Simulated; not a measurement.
With the unnamed program at the r²SCAN level (PAW), In2O3 in the corundum structure (R-3c) relaxes to a = 5.509 Å, c = 14.563 Å. Against the elements it lies at -1.80 eV/atom, with no fitted shifts.

The Kohn–Sham gap is 1.80 eV (indirect). HSE06 on the same cell gives 2.73 eV. Gap from r²SCAN with spin–orbit coupling: 1.80 eV. The electron mass is 0.19 mₑ (isotropic). The hole mass is 0.70, 2.7, 16 mₑ (principal values).

An equation-of-state fit gives a bulk modulus of 1720 kbar. The relaxed-ion elastic constants in GPa are C11 = 299, C12 = 157, C13 = 119, C14 = 8.2, C33 = 226, C44 = 66.3. The elastic constants imply a Debye temperature near 440 K. Perturbation theory gives ε∞ = 4.55 (xx = yy), 4.32 (zz). Letting the ions move raises it to ε0 = 11.2 (xx = yy), 14.1 (zz). Born charges are In +3.35, O -2.24 e. Without the LO–TO term the highest mode at Γ lies at 75.7 meV. Bader charges are In +1.95, O -1.30 e.

Measured, for comparison: gap (eV) 3.02 [optical gap; temperature not stated; as given in Jiangang He, Cesare Franchini, Journal of Physics Condensed Matter (2017), arXiv:1706.08159] against 1.80 (1.80 with spin–orbit coupling); HSE06 2.73. The calculation is for a static lattice.

The first step of the workflow began from a Materials Project structure, measured or hypothetical; the Crystallography Open Database files this formula in space group No. 167, but the cells were not matched. It is not the phase usual at ambient conditions (space group No. 206). Symmetry was held in the r²SCAN relaxation; whether a distortion lowers the energy is not shown. The references are the lowest solids computed at this level, not always the standard phases (solids in place of the gases). Spin–orbit coupling is left out wherever it is not named.

Potentials: the earlier of the program's two PAW sets. The files were generated under PBE; for other functionals the program regenerates the frozen cores, and for LDA and PBEsol the local potential too.
